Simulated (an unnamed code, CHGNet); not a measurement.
**Ladder of methods for the elastic constant C11 of bcc Mo**

Reference value: 478 GPa (measured, 0 K, 300 K values taken to 0 K by the source's computed thermal shift; zero-point effects included; as tabulated in Gong and Corso (2024), arXiv:2406.16634).

Task: What do CHGNet-r²SCAN, LDA, PBE, PBEsol, r²SCAN, HSE06 give, and how far is each from the reference?

Result: 
| level (code) | value (GPa) | cell (Å³/atom) | difference (%) |
|---|---|---|---|
| CHGNet-r²SCAN (CHGNet) | 348 | 15.69 | -27 |
| LDA (unnamed code) | 509 | 15.06 | +6.5 |
| PBE (unnamed code) | 458 | 15.79 | -4.2 |
| PBEsol (unnamed code) | 491 | 15.33 | +2.7 |
| r²SCAN (unnamed code) | 488 | 15.64 | +2.1 |
| HSE06 (unnamed code) | 514 | 15.43 | +7.5 |

Nearest, and too close to rank with a margin of 5.0 % (twice that across the reference) picked here for doubts on the reference and the settings, and for temperature and zero-point motion: r²SCAN (+2.1 %), PBEsol (+2.7 %), PBE (-4.2 %), LDA (+6.5 %). CHGNet-r²SCAN (-27 %) lies farthest from it. Within 10 %: LDA, PBE, PBEsol, r²SCAN, HSE06. The lowest first-principles rung that does so: DFT without exact exchange (LDA, PBE, PBEsol, r²SCAN).

The measured value isn't corrected to a static lattice, so vibrations enter the comparison.  LDA, PBE, PBEsol, r²SCAN, HSE06: shear constants of such metals converge slowly with the k mesh. HSE06: hybrids on metals are sensitive to the k mesh. Each level is taken at its own relaxed cell. Cutoffs and k meshes differ between the levels. The unnamed code's density-functional and Hartree–Fock values are scalar-relativistic unless marked +SOC, with PAW data made under PBE.

Machine-learned potentials (CHGNet-r²SCAN) are trained on DFT data, which may include these solids.

Differences are worked out from the printed values.

The unnamed code is a quantum-chemistry and plane-wave program.
